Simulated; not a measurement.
# SiPH (singlet): the correlation ladder at distance Si1–H3 = 2.322 Å, 6-31G, part 2 of 2

Gaussian basis; 6-31G, core rule «outside noble gas», up to 10 orbitals frozen.

### Step 13. CASSCF and MRCISD+Q, 10 electrons in 9 orbitals

in.yaml reads:

```yaml
crystal:
  periodic: [false, false, false]
  atoms:
    - {symbol: Si, position_ang: [0.000000, 0.000000, -0.125867]}
    - {symbol: P, position_ang: [0.000000, 0.000000, -2.070267]}
    - {symbol: H, position_ang: [0.000000, 0.000000, 2.196133]}
basis:
  gaussian: {orbitals: 6-31G}
correlation: {method: fic_mrcisd_q, electrons: outside_noble_gas, active_space: {window: {electrons: 10, orbitals: 9}, shells: [{species: H, l: s, shell: 1}, {species: P, l: s, shell: 3}, {species: P, l: p, shell: 3}, {species: Si, l: s, shell: 3}, {species: Si, l: p, shell: 3}]}}
```

On the command line:

```sh
$ dft run in.yaml --threads 1 --pin off --events-out ev --progress --plain --max-ram 2393MiB
```

Output, shortened:

```text
Functional definition: HF
  name "HF"
  cite "Fock, Z. Phys. 61, 126 (1930) doi:10.1007/BF01340294"
  parent pbe
[...]
544 factors; integrals over basis functions are off by at most 5.0e-8 eV
[...]
mean field -17142.66294218 eV, -629.9812434110 hartree, gradient 2.4e-6 eV, S^2 0.000000; 5 other end points of the search recorded, 0 dependent functions left out; unrestricted orbitals would lower it
reference -17142.66294218 eV, -629.9812434110 hartree; 15, 15 occupied and 13, 13 virtual orbitals, 544 factors
state -17146.76133775 eV, -630.1318566700 hartree
contracted CI cycle   1: correlation 0.00000000 eV, 0.0000000000 hartree, residual 5.72e0 eV
contracted CI cycle   2: correlation -0.82563433 eV, -0.0303415020 hartree, residual 1.18e0 eV
contracted CI cycle   3: correlation -0.85897595 eV, -0.0315667840 hartree, residual 2.63e-1 eV
contracted CI cycle   4: correlation -0.86069692 eV, -0.0316300286 hartree, residual 6.82e-2 eV
contracted CI cycle   5: correlation -0.86079523 eV, -0.0316336411 hartree, residual 1.75e-2 eV
contracted CI cycle   6: correlation -0.86080125 eV, -0.0316338625 hartree, residual 4.56e-3 eV
contracted CI cycle   7: correlation -0.86080166 eV, -0.0316338775 hartree, residual 1.05e-3 eV
state -17146.76133775 eV, -630.1318566700 hartree; corrected -17147.64388210 eV, -630.1642895766 hartree
Total energy: -17147.64388210 eV, -630.1642895766 hartree
Checks for a lower state left out: starts, orbital_swaps
```

Wall time 14 s (1 thread of Intel Xeon at 2.50GHz, shared host); peak memory 0.33 GiB.

From the report: 4,076 determinants; active occupations 1.99, 1.94, 1.90, 1.90, 1.78, 0.25, 0.11, 0.11, 0.03.

### Step 14. CASSCF and NEVPT2, 10 electrons in 9 orbitals

in.yaml reads:

```yaml
crystal:
  periodic: [false, false, false]
  atoms:
    - {symbol: Si, position_ang: [0.000000, 0.000000, -0.125867]}
    - {symbol: P, position_ang: [0.000000, 0.000000, -2.070267]}
    - {symbol: H, position_ang: [0.000000, 0.000000, 2.196133]}
basis:
  gaussian: {orbitals: 6-31G}
correlation: {method: sc_nevpt2, electrons: outside_noble_gas, active_space: {window: {electrons: 10, orbitals: 9}, shells: [{species: H, l: s, shell: 1}, {species: P, l: s, shell: 3}, {species: P, l: p, shell: 3}, {species: Si, l: s, shell: 3}, {species: Si, l: p, shell: 3}]}}
```

Same command.

Output, shortened:

```text
Functional definition: HF
  name "HF"
  cite "Fock, Z. Phys. 61, 126 (1930) doi:10.1007/BF01340294"
  parent pbe
[...]
544 factors; integrals over basis functions are off by at most 5.0e-8 eV
[...]
mean field -17142.66294218 eV, -629.9812434110 hartree, gradient 2.4e-6 eV, S^2 0.000000; 5 other end points of the search recorded, 0 dependent functions left out; unrestricted orbitals would lower it
reference -17142.66294218 eV, -629.9812434110 hartree; 15, 15 occupied and 13, 13 virtual orbitals, 544 factors
state -17146.76133775 eV, -630.1318566700 hartree
state -17146.76133775 eV, -630.1318566700 hartree; corrected -17147.39630537 eV, -630.1551912998 hartree
Total energy: -17147.39630537 eV, -630.1551912998 hartree
Checks for a lower state left out: starts, orbital_swaps
```

Run time: 9.5 s. Hardware: 1 thread of Intel Xeon at 2.50GHz, shared host.

From the report: 4,076 determinants; active occupations 1.99, 1.94, 1.90, 1.90, 1.78, 0.25, 0.11, 0.11, 0.03.

### Step 15. Full CI

in.yaml reads:

```yaml
crystal:
  periodic: [false, false, false]
  atoms:
    - {symbol: Si, position_ang: [0.000000, 0.000000, -0.125867]}
    - {symbol: P, position_ang: [0.000000, 0.000000, -2.070267]}
    - {symbol: H, position_ang: [0.000000, 0.000000, 2.196133]}
basis:
  gaussian: {orbitals: 6-31G}
correlation: {method: fci, electrons: outside_noble_gas}
```

The command is unchanged.

Output, shortened:

```text
Functional definition: HF
  name "HF"
  cite "Fock, Z. Phys. 61, 126 (1930) doi:10.1007/BF01340294"
  parent pbe
[...]
544 factors; integrals over basis functions are off by at most 5.0e-8 eV
[...]
mean field -17142.66294218 eV, -629.9812434110 hartree, gradient 2.4e-6 eV, S^2 0.000000; 5 other end points of the search recorded, 0 dependent functions left out; unrestricted orbitals would lower it
10 core orbitals not correlated: weight in the atoms' cores, before any rotation towards them, 1.000 or more for the frozen orbitals, at most 0.000 for the correlated occupied ones
reference -17142.66294218 eV, -629.9812434110 hartree; 5, 5 occupied and 13, 13 virtual orbitals, 544 factors
state -17147.64896961 eV, -630.1644765394 hartree
Total energy: -17147.64896961 eV, -630.1644765394 hartree
```

It took 5.7 min on 1 thread of Intel Xeon at 2.50GHz, shared host; peak memory 1.2 GiB.

From the report: 18,367,552 determinants, symmetry A1.

### Step 16. How many determinants matter

Natural occupations of the FCI state about the gap (report; correlated orbitals 1 to 10): 1.983, 1.930, 1.888, 1.888, 1.779, 0.246, 0.111, 0.111, 0.026, 0.009. The count of effectively unpaired electrons, Σ n²(2 − n)², is 0.54; a single determinant of this spin has 0.

### Step 17. The ladder

The yardstick is full CI for this spin, exact in this basis with these frozen cores. Rows without a time come out of other runs: HF, MP2 and CCSD of CCSD(T), CCSDT of CCSDT(Q), CASSCF and MRCISD of the multireference runs.

Differences are taken before rounding.

```csv
method,energy from the lowest RHF (meV),from FCI (meV),time
RHF,0.0,+4986.2,
RMP2,-4100.5,+885.6,
UMP2,-3152.8,+1833.4,
CISD,-4140.1,+846.1,2.8 s
RCCSD,-4681.4,+304.7,
UCCSD,-4623.3,+362.9,
RCCSD(T),-4917.5,+68.6,4 s
UCCSD(T),-4849.6,+136.5,20 s
BCCD(T),-4923.2,+63.0,3.4 s
RCCSDT,-4943.5,+42.6,
UCCSDT,-4947.2,+38.9,
CISDTQ,-4899.0,+87.2,9.5 s
RCCSDT(Q),-4986.5,-0.3,5.5 s
UCCSDT(Q),-4997.5,-11.4,31 s
RCCSDTQ,-4978.7,+7.5,26 s
CASSCF pair,-1197.2,+3789.0,
NEVPT2 pair,-4581.1,+405.0,3.2 s
MRCISD pair,-4477.5,+508.7,
MRCISD+Q pair,-4885.8,+100.4,3.1 s
CASSCF valence,-4098.5,+887.6,
NEVPT2 valence,-4733.5,+252.7,9.5 s
MRCISD valence,-4959.3,+26.8,
MRCISD+Q valence,-4981.1,+5.1,14 s
FCI,-4986.2,0,5.7 min
```

Among the levels timed on like hardware and quicker than the yardstick, those that no quicker one beats, quickest first: CISD (2.8 s, +846.1 meV); MRCISD+Q pair (3.1 s, +100.4 meV); BCCD(T) (3.4 s, +63.0 meV); RCCSDT(Q) (5.5 s, -0.3 meV).

Left out of the table: UHF (another determinant or state than the rows shown).


### Step 18. Summary of results

This closing draws on all 2 parts.

| quantity | value |
| --- | --- |
| FCI below the RHF energy | -4.9862 eV |
| RMP2 from FCI | +885.6 meV |
| UMP2 from FCI | +1833.4 meV |
| RCCSD from FCI | +304.7 meV |
| RCCSD(T) from FCI | +68.6 meV |
| UCCSD(T) from FCI | +136.5 meV |
| RCCSDT(Q) from FCI | -0.3 meV |
| UCCSDT(Q) from FCI | -11.4 meV |
| NEVPT2 pair from FCI | +405.0 meV |
| MRCISD+Q pair from FCI | +100.4 meV |
| NEVPT2 valence from FCI | +252.7 meV |
| levels within 1 kcal/mol (43 meV) | RCCSDT, UCCSDT, RCCSDT(Q), UCCSDT(Q), RCCSDTQ, MRCISD valence, MRCISD+Q valence |
| T1 diagnostic | 0.027 |
| effectively unpaired electrons | 0.54 |

RCCSD(T) lands +68.6 meV from the yardstick (1.4 % of the correlation energy). CCSD(T) misses by +68.6 meV on the restricted determinant and by +136.5 meV on the unrestricted one; the two need not hold the same state or core. UCCSDT(Q) falls below full CI: unrestricted runs freeze a spin-polarised core, another one than full CI's, and coupled cluster isn't variational. The occupations show some static correlation. Of the multireference levels listed MRCISD+Q valence comes nearest in total energy (+5.1 meV), which doesn't show that its space is the better one. Coupled cluster took another determinant than the lowest Hartree-Fock one. These misses are within one basis, not against nature.

RCCSDT(Q) reaches 0.3 meV from the reference in 5.5 s, where FCI took 5.7 min; the quickest level in the cost chart, CISD, takes 2.8 s and misses by 846.1 meV.
